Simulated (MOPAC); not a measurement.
A run for MOPAC: PM7 on C2H7N (SMILES CCN), a point of a torsion scan.

```
PM7 1SCF PRECISE CHARGE=0 THREADS=1
C2H7N

C      1.03845669 1     0.44893611 1    -0.01032213 1
C     -0.09126444 1    -0.54849367 1    -0.22312151 1
N     -1.38287662 1     0.11279369 1    -0.09765165 1
H      1.99891744 1    -0.05974437 1    -0.01970623 1
H      1.03604793 1     1.20004143 1    -0.79830582 1
H      0.91421932 1     0.94983595 1     0.94639949 1
H     -0.04886992 1    -1.33255249 1     0.53980183 1
H      0.04531113 1    -1.03170331 1    -1.20646429 1
H     -1.35628208 1     1.02590472 1    -0.53755700 1
H     -2.11848103 1    -0.43510724 1    -0.52673764 1
```

Program output:

```
*******************************************************************************
 **                                                                           **
 **                              MOPAC v23.2.5                                **
 **                                                                           **
 *******************************************************************************
 ** MOPAC's Digital Object Identifier: https://doi.org/10.5281/zenodo.6511958 **
 **                                                                           **
 ** Please cite the open-source release paper for use of this MOPAC version:  **
 ** J. E. Moussa and J. J. P. Stewart (2026)                                  **
 ** MOPAC: An open-source semiempirical molecular orbital program             **
 ** J. Open Source Softw., 11(119), 8025, https://doi.org/10.21105/joss.08025 **
 *******************************************************************************

                              PM7 CALCULATION RESULTS

 *******************************************************************************
 *  PM7        - The PM7 Hamiltonian to be used
 *
 *
 *
 *                 CHARGE ON SYSTEM = 0
 *
 *
 *
 *  PRECISE    - TIGHTER CRITERIA TO BE USED
 *  1SCF       - DO 1 SCF AND THEN STOP
 *  THREADS=1  - MULTI-THREADING NOT USED
 *  T=         - A TIME OF 172800.0 SECONDS REQUESTED
 *  DUMP=N     - RESTART FILE WRITTEN EVERY 7200.0 SECONDS REQUESTED
 *******************************************************************************
PM7 1SCF PRECISE CHARGE=0 THREADS=1
 C2H7N

   ATOM   CHEMICAL          X               Y               Z
  NUMBER   SYMBOL      (ANGSTROMS)     (ANGSTROMS)     (ANGSTROMS)

     1       C          1.03845669  *   0.44893611  *  -0.01032213  *
     2       C         -0.09126444  *  -0.54849367  *  -0.22312151  *
     3       N         -1.38287662  *   0.11279369  *  -0.09765165  *
     4       H          1.99891744  *  -0.05974437  *  -0.01970623  *
     5       H          1.03604793  *   1.20004143  *  -0.79830582  *
     6       H          0.91421932  *   0.94983595  *   0.94639949  *
     7       H         -0.04886992  *  -1.33255249  *   0.53980183  *
     8       H          0.04531113  *  -1.03170331  *  -1.20646429  *
     9       H         -1.35628208  *   1.02590472  *  -0.53755700  *
    10       H         -2.11848103  *  -0.43510724  *  -0.52673764  *



          CARTESIAN COORDINATES

    NO.       ATOM           X           Y           Z

     1         C          1.0385      0.4489     -0.0103
     2         C         -0.0913     -0.5485     -0.2231
     3         N         -1.3829      0.1128     -0.0977
     4         H          1.9989     -0.0597     -0.0197
     5         H          1.0360      1.2000     -0.7983
     6         H          0.9142      0.9498      0.9464
     7         H         -0.0489     -1.3326      0.5398
     8         H          0.0453     -1.0317     -1.2065
     9         H         -1.3563      1.0259     -0.5376
    10         H         -2.1185     -0.4351     -0.5267

 General Reference for PM7:
 "Optimization of Parameters for Semiempirical Methods VI: More Modifications to the
 NDDO Approximations and Re-optimization of Parameters", J. J. P. Stewart, J. Mol. Mod., 1:32, 19 (2013)
 https://link.springer.com/article/10.1007/s00894-012-1667-x

           Empirical Formula: C2 H7 N  =    10 atoms



      MOLECULAR POINT GROUP   :   C1


      RHF CALCULATION, NO. OF DOUBLY OCCUPIED LEVELS = 10


 -------------------------------------------------------------------------------
 PM7 1SCF PRECISE CHARGE=0 THREADS=1
 C2H7N



     1SCF WAS SPECIFIED, SO BFGS WAS NOT USED
     SCF FIELD WAS ACHIEVED


                              PM7 CALCULATION
                                                       MOPAC v23.2.5 Linux




          FINAL HEAT OF FORMATION =         -7.95809 KCAL/MOL =     -33.29666 KJ/MOL


          COSMO AREA              =         90.66 SQUARE ANGSTROMS
          COSMO VOLUME            =         72.91 CUBIC ANGSTROMS

          IONIZATION POTENTIAL    =          9.376916 EV
          HOMO LUMO ENERGIES (EV) =         -9.377  3.662
          NO. OF FILLED LEVELS    =         10
          MOLECULAR WEIGHT        =         45.0840         POINT GROUP:  C1

          MOLECULAR DIMENSIONS (Angstroms)

            Atom       Atom       Distance
            H    10    H     4     4.16545
            H     7    H     5     2.84379
            H     8    H     6     2.70376


          SCF CALCULATIONS        =          1





   ATOM   CHEMICAL          X               Y               Z
  NUMBER   SYMBOL      (ANGSTROMS)     (ANGSTROMS)     (ANGSTROMS)

     1       C          1.03845669  *   0.44893611  *  -0.01032213  *
     2       C         -0.09126444  *  -0.54849367  *  -0.22312151  *
     3       N         -1.38287662  *   0.11279369  *  -0.09765165  *
     4       H          1.99891744  *  -0.05974437  *  -0.01970623  *
     5       H          1.03604793  *   1.20004143  *  -0.79830582  *
     6       H          0.91421932  *   0.94983595  *   0.94639949  *
     7       H         -0.04886992  *  -1.33255249  *   0.53980183  *
     8       H          0.04531113  *  -1.03170331  *  -1.20646429  *
     9       H         -1.35628208  *   1.02590472  *  -0.53755700  *
    10       H         -2.11848103  *  -0.43510724  *  -0.52673764  *

                             CARTESIAN COORDINATES

   1    C        1.038456690     0.448936110    -0.010322130
   2    C       -0.091264440    -0.548493670    -0.223121510
   3    N       -1.382876620     0.112793690    -0.097651650
   4    H        1.998917440    -0.059744370    -0.019706230
   5    H        1.036047930     1.200041430    -0.798305820
   6    H        0.914219320     0.949835950     0.946399490
   7    H       -0.048869920    -1.332552490     0.539801830
   8    H        0.045311130    -1.031703310    -1.206464290
   9    H       -1.356282080     1.025904720    -0.537557000
  10    H       -2.118481030    -0.435107240    -0.526737640


           Empirical Formula: C2 H7 N  =    10 atoms



      MOLECULAR POINT GROUP   :   C1


                  EIGENVALUES
 -35.52746 -26.55729 -21.21305 -16.88794 -16.20070 -15.04061 -13.12019 -12.66948
 -12.41653  -9.37692   3.66191   4.12230   5.31297   5.69670   5.88433   6.03282
   6.45663   6.93056   7.09431


              NET ATOMIC CHARGES AND DIPOLE CONTRIBUTIONS

  ATOM NO.   TYPE          CHARGE      No. of ELECS.   s-Pop       p-Pop
    1          C          -0.455356        4.4554     1.05194     3.40342
    2          C          -0.091802        4.0918     1.05304     3.03877
    3          N          -0.638495        5.6385     1.64269     3.99580
    4          H           0.146724        0.8533     0.85328
    5          H           0.141894        0.8581     0.85811
    6          H           0.161978        0.8380     0.83802
    7          H           0.142558        0.8574     0.85744
    8          H           0.103684        0.8963     0.89632
    9          H           0.244651        0.7553     0.75535
   10          H           0.244166        0.7558     0.75583
 DIPOLE           X         Y         Z       TOTAL
 POINT-CHG.     0.747    -0.302    -0.882     1.195
 HYBRID        -0.078     0.101    -0.997     1.006
 SUM            0.669    -0.202    -1.879     2.005


          ATOMIC ORBITAL ELECTRON POPULATIONS

     Atom    s        px        py        pz
    1  C   1.05194   1.09625   1.12196   1.18521
    2  C   1.05304   0.88475   1.02725   1.12676
    3  N   1.64269   1.13710   1.18144   1.67727
    4  H   0.85328
    5  H   0.85811
    6  H   0.83802
    7  H   0.85744
    8  H   0.89632
    9  H   0.75535
   10  H   0.75583

 **********************
 *                    *
 * JOB ENDED NORMALLY *
 *                    *
 **********************




 == MOPAC DONE ==
```

The run finished.

Cost: about 0.020 core-seconds (a rough figure).
